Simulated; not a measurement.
**Ga$_{2}$O$_{3}$, first-principles data**

Ga2O3:
```
CELL_PARAMETERS angstrom
      6.13940     1.52370     0.00000
     -6.13940     1.52370     0.00000
     -1.37692     0.00000     5.64419
ATOMIC_POSITIONS crystal
  Ga 0.34125 0.65875 0.68554
  Ga 0.65875 0.34125 0.31446
  Ga 0.90955 0.09045 0.20471
  Ga 0.09045 0.90955 0.79529
  O  0.50375 0.49625 0.74406
  O  0.49625 0.50375 0.25594
  O  0.82678 0.17322 0.43724
  O  0.17322 0.82678 0.56276
  O  0.16525 0.83475 0.10946
  O  0.83475 0.16525 0.89054
```

Space group C2/m (No. 12); conventional cell a = 12.2788 Å, b = 3.0474 Å, c = 5.8097 Å, α = γ = 90.00°, β = 103.71°.

Method: PBEsol (plane waves, PAW). Structure relaxed to zero pressure with the same functional. Other levels are named where they apply.

### Cell and energy

Volume per atom: 10.56 Å³
Density: 5.90 g/cm³
Formation energy from the elements (no fitted shifts): -1.89 eV/atom

### Electronic structure

- Band gap: 2.22 eV (smallest direct gap 2.25 eV)
- Valence-band maximum: on the M2–D line, 20 % of the way from M2 (k = 0.448, 0.453, -0.500 in fractions of the reciprocal vectors)
- Conduction-band minimum: at Γ
- Electron effective mass: 0.22, 0.23, 0.24 mₑ (principal values)
- Electron effective mass with spin–orbit coupling: 0.22, 0.23, 0.24 mₑ (principal values)
- Hole effective mass: 3.1, 3.4, 4.4 mₑ (principal values)
- Hole effective mass with spin–orbit coupling: 3.1, 3.4, 4.4 mₑ (principal values)
- HSE06 gap on the PBEsol cell: 4.13 eV
- Gap with spin–orbit coupling: 2.22 eV

### Mechanics

Bulk modulus (Birch–Murnaghan fit): 162 GPa
Pressure derivative B′: 2.2
Elastic constants (relaxed ions, GPa): C11 = 223, C22 = 332, C33 = 327, C12 = 117, C13 = 130, C23 = 79.9, C44 = 51.8, C55 = 65.9, C66 = 91.7, C15 = -17.4, C25 = 11.6, C35 = 7.6, C46 = 18.4
Mechanical stability: stable (all eigenvalues of C positive)
Hill bulk and shear moduli: 169 and 72.9 GPa
Young's modulus: 191 GPa
Poisson's ratio: 0.31
Debye temperature from the elastic constants: 534 K

### Dielectric response

* **Electronic dielectric constant ε∞ (DFPT)**: 4.10 (xx), 4.20 (yy), 4.21 (zz)
* **Born charges (a third of the trace)**: Ga +2.90 to +3.27, O -2.17 to -1.98 e

Measured values beside these (the calculation is for a static lattice, so differences also hold thermal and zero-point effects unless the basis says static lattice):

| quantity | measured | PBEsol | basis and source |
|---|---|---|---|
| gap (eV) | 4.85 | 2.22 (2.22 with spin–orbit coupling); HSE06 4.13 | ARPES, indirect, as cited; room temperature; as given in Kelsey A. Mengle, Guangsha Shi, Dylan Bayerl et al., Applied Physics Letters (2016), arXiv:1902.02681 |

Symmetry was held in the PBEsol relaxation. The references are the lowest solids computed at this level, not always the standard phases (solids in place of the gases). Scalar-relativistic: spin–orbit coupling is off unless named, which matters more the heavier the elements.

Potentials: the earlier of the program's two PAW sets. The files were generated under PBE; for other functionals the program regenerates the frozen cores, and for LDA and PBEsol the local potential too.
